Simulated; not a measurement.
**Question.** BaF$_{2}$ (fluorite, Fm-3m) is relaxed with plane-wave PAW r²SCAN. What lattice parameters of the conventional cell result?

**Answer.** a = 6.195 Å.

**Question.** Is it a metal or does it have a gap at this level?

**Answer.** A gap of 7.41 eV, indirect.

Measured, for comparison: gap (eV) 10.50 [temperature not stated; as given in Andrés Aguado, Andrés Ayuela, José M. López et al., Journal of the Physical Society of Japan (1999), arXiv:cond-mat/9901145] against 7.41. The calculation is for a static lattice.

The r²SCAN relaxation kept the symmetry of its start. Spin–orbit coupling is left out.

Potentials: the later of the program's two PAW sets.
